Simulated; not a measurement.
# C₃H₃ radical: geometry and frequencies at several levels

Wanted for C₃H₃ radical: geometry and frequencies at several levels. Spin multiplicity 2.

Computed with an electronic-structure code (the levels named in each step, unless a step's input says otherwise).

## 1. The structure to begin with

Bond lengths: C1–C2 1.219 Å, C2–C3 1.352 Å, C1–H4 1.048 Å, C3–H5 1.075 Å, C3–H6 1.075 Å. Angles: C1–C2–C3 180.0°, C2–C1–H4 179.8°, C2–C3–H5 120.6°, C2–C3–H6 120.7°, H5–C3–H6 118.7°.

Coordinates:

```xyz
6

C     1.2776   -0.1855    0.1493
C     0.0790   -0.0112    0.0094
C    -1.2500    0.1812   -0.1462
H     2.3085   -0.3327    0.2690
H    -1.6211    1.0406   -0.6746
H    -1.9564   -0.5220    0.2564
```

## 2. A rough first relaxation, PBE-D4/def2-SVP

input.yaml reads:

```yaml
crystal:
  periodic: [false, false, false]
  atoms:
    - { symbol: C, position_ang: [1.27757, -0.18554, 0.14934] }
    - { symbol: C, position_ang: [0.07896, -0.01123, 0.00942] }
    - { symbol: C, position_ang: [-1.25003, 0.18119, -0.14617] }
    - { symbol: H, position_ang: [2.30846, -0.33273, 0.26899] }
    - { symbol: H, position_ang: [-1.6211, 1.04056, -0.67459] }
    - { symbol: H, position_ang: [-1.95643, -0.52198, 0.25639] }
magnetization:
  spin_polarized: true
  initial_magnetization: 1
basis:
  gaussian: { orbitals: def2-SVP }
hamiltonian:
  xc: pbe
  dispersion: d4
relax:
  f_tol: 0.03
  max_steps: 200
```

The run is started by

```bash
dft run input.yaml --threads 2 --pin off --max-ram 5120MiB --backend cpu --events-out ev --progress --plain --runs-dir out
```

Further steps of the session: Relaxation, PBE0-D4/def2-TZVPP; Frequencies, PBE0-D4/def2-TZVPP; Relaxation, PBE-D4/def2-TZVPP; Frequencies, PBE-D4/def2-TZVPP; Relaxation, r2SCAN-D4/def2-TZVPP; Frequencies, r2SCAN-D4/def2-TZVPP; Relaxation, B3LYP-D4/def2-TZVPP; Frequencies, B3LYP-D4/def2-TZVPP; Relaxation, B2PLYP/def2-TZVPP.

**Question.** What will these runs give? Wanted: C1–C2 at B2PLYP/def2-TZVPP; C2–C3 at B2PLYP/def2-TZVPP; frequencies at B3LYP-D4/def2-TZVPP.

**Answer**, as computed:

```
                          quantity             value
        C1–C2 at B2PLYP/def2-TZVPP           1.220 Å
        C2–C3 at B2PLYP/def2-TZVPP           1.372 Å
frequencies at B3LYP-D4/def2-TZVPP  357 to 3465 cm⁻¹
```

**Reading.** The C–C distance spreads over 0.013 Å, from B2PLYP/def2-TZVPP (shortest) to PBE-D4/def2-TZVPP. The geometry at B2PLYP/def2-TZVPP gives a rotational constant B of 0.31908 cm⁻¹ for the commonest isotopes; measured is 0.312386 cm⁻¹ (quoted in “Spectroscopy of free radicals and radical containing entrance-channel complexes in superfluid helium nano-droplets”, 2006, arxiv:physics/0609052), a miss of +2.1 %. Ground-state constants hold zero-point motion. The misses by level: PBE0-D4/def2-TZVPP +2.7 % (66 s); PBE-D4/def2-TZVPP +1.5 % (45 s); r2SCAN-D4/def2-TZVPP +2.5 % (71 s); B3LYP-D4/def2-TZVPP +2.6 % (48 s); B2PLYP/def2-TZVPP +2.1 % (3.5 min). A measured dipole moment of C3H3 is 0.15 D (quoted in “Detection of the propargyl radical at lambda 3 mm”, 2021, arxiv:2112.05370); the calculated 0.12 D misses it by -21.3 %. That is B2PLYP/def2-TZVPP. No mode is imaginary, so the geometry is a minimum.

**Sources of the measured values.**

Propargyl radical, C₃H₃: measured properties of the free and matrix-isolated molecule

Propargyl, H₂C–C≡CH, is a planar, resonance-stabilized radical whose unpaired electron is shared between the CH₂ carbon and the terminal acetylenic carbon. Its nearly linear carbon chain makes it a near-prolate top with one large and two small, nearly equal rotational constants.

For the gas-phase ground vibrational state, a combined fit to laboratory and interstellar rotational lines gives B = 9523.6746 ± 0.0041 MHz and C = 9206.8776 ± 0.0041 MHz (3σ) [1]. Earlier high-resolution infrared work gave A = 9.60847 ± 0.00018 cm⁻¹ and (B+C)/2 = 0.312386 ± 0.000012 cm⁻¹ (1σ), as quoted in [2]; the latter agrees with the rotational fit within its uncertainty.

The rotational fit also shows hyperfine coupling at both ends of the chain. The Fermi contact constants are −54.20 ± 0.12 MHz for the two equivalent methylenic hydrogens and −36.322 ± 0.025 MHz for the acetylenic one [1]. The dipolar components are T_aa = 17.400 ± 0.026 and T_bb = −17.220 ± 0.038 MHz for the acetylenic hydrogen, and T_aa = −14.122 ± 0.020 MHz for the methylenic ones (all 3σ) [1].

The dipole moment is small: Stark spectra in superfluid helium droplets, fitted with a rotational temperature of 0.37 K, give −0.150 ± 0.005 D, the magnitude being measured and the sign taken from ab initio calculation [2]. The equal magnitude adopted from earlier work in [1] appears to be the same determination.

The acetylenic C–H stretch has its band origin at 3322.292 ± 0.010 cm⁻¹ in the gas phase, quoted from earlier work, and at 3322.15 ± 0.01 cm⁻¹ in helium droplets [2]. In an argon matrix at 4 K, a band at 3309 cm⁻¹ is assigned to propargyl formed by pyrolysis of 2-cyclopentenone [4]; its lower position is probably a matrix shift. Earlier rare-gas matrix work also identified bands at 484 and 686 cm⁻¹ [2]. A harmonic calculation should place the C–H stretch roughly 130 cm⁻¹ above the observed fundamental.

The adiabatic ionization energy is 8.70 eV, from a strong band in the mass-selected threshold photoelectron spectrum of pyrolysis products, assigned with the help of a Franck–Condon simulation [3].

Sources

[1] "Detection of the propargyl radical at lambda 3 mm" (2021, arXiv:2112.05370)
[2] "Free Radicals in Superfluid Liquid Helium Nanodroplets: A Pyrolysis Source for the Production of Propargyl Radical" (2006, arXiv:physics/0608086)
[3] "Decomposition of Picolyl Radicals at High Temperature: A Mass Selective Threshold Photoelectron Spectroscopy Study" (2019, doi:10.1002/chem.201903937)
[4] "Thermal Decomposition of 2-Cyclopentenone" (2024, doi:10.1021/acs.jpca.4c05532)

“Spectroscopy of free radicals and radical containing entrance-channel complexes in superfluid helium nano-droplets”, 2006, arxiv:physics/0609052 quotes, for the gas of C3H3: rotational constant 0.312386 ± 0.000012 cm⁻¹.

From “Detection of the propargyl radical at lambda 3 mm”, 2021, arxiv:2112.05370, for the gas of C3H3: dipole moment 0.15 ± 0.005 D.

Run times: 10 timed runs behind this (inputs of 6 atoms) needed 10 s to 2.1 min of wall time each (median 63 s), on 2 threads of AMD EPYC (Zen 3). For example: PBE-D4/def2-TZVPP relaxation, 24 s; r2SCAN-D4/def2-TZVPP relaxation, 37 s; PBE0-D4/def2-TZVPP relaxation, 37 s; B2PLYP/def2-TZVPP relaxation, 1.8 min; B3LYP-D4/def2-TZVPP vibrational analysis, 2 min; r2SCAN-D4/def2-TZVPP vibrational analysis, 2.1 min. Each time covers all that its run computed. The hosts were shared, and the program was a development build.
